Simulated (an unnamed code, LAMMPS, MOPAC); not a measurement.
How well does each level of theory give the equilibrium lattice constant a of diamond-structure Ge?

Reference value: 5.644 Å (measured, static lattice: zero-point anharmonic expansion removed; as tabulated in Mejia-Rodriguez and Trickey (2018), arXiv:1807.09216).

```csv
level (code),value (Å)
Tersoff Ge.tersoff (a germanene fit) (LAMMPS),5.553
PM6 semi-empirical Hartree-Fock (MOPAC),5.644
LDA (unnamed code),5.621
PBE (unnamed code),5.761
rVV10 (unnamed code),5.803
r²SCAN-D4 (unnamed code),…
Hartree–Fock (unnamed code),…
```

Question: Complete the blanks.

Answer: 
- r²SCAN-D4 (unnamed code), value (Å): 5.656
- Hartree–Fock (unnamed code), value (Å): 5.735

Errors against the reference: Tersoff Ge.tersoff (a germanene fit) -1.61 %, PM6 semi-empirical Hartree-Fock (MOPAC) 0.00 %, LDA -0.41 %, PBE +2.07 %, rVV10 +2.82 %, r²SCAN-D4 +0.21 %, Hartree–Fock +1.61 %.

Leaving aside Tersoff Ge.tersoff (a germanene fit) (such potentials are often fitted to it): Once the reference is moved by up to 0.10 % (a margin picked here for doubts on the reference and the settings) and values within 0.10 % count as equal, the nearest can be PM6 semi-empirical Hartree-Fock (MOPAC) (0.00 %) or r²SCAN-D4 (+0.21 %). Farthest off among them: rVV10 (+2.82 %). Within 1 %: PM6 semi-empirical Hartree-Fock (MOPAC), LDA, r²SCAN-D4.

PM6 semi-empirical Hartree-Fock (MOPAC): the method was fitted mainly to molecules. PM6 semi-empirical Hartree-Fock (MOPAC): the run uses a supercell at the zone centre in place of a k mesh. LDA, PBE, rVV10: the gap of the solid is closed in this run. Cutoffs and k meshes differ between the levels. The unnamed code's density-functional and Hartree–Fock values are scalar-relativistic unless marked +SOC, with PAW data made under PBE.

Empirical potentials (Tersoff Ge.tersoff (a germanene fit)) are fitted to chosen data: where that held the value shown, agreement is built in, and what lay outside the fit can be far off.

Differences are worked out from the printed values.
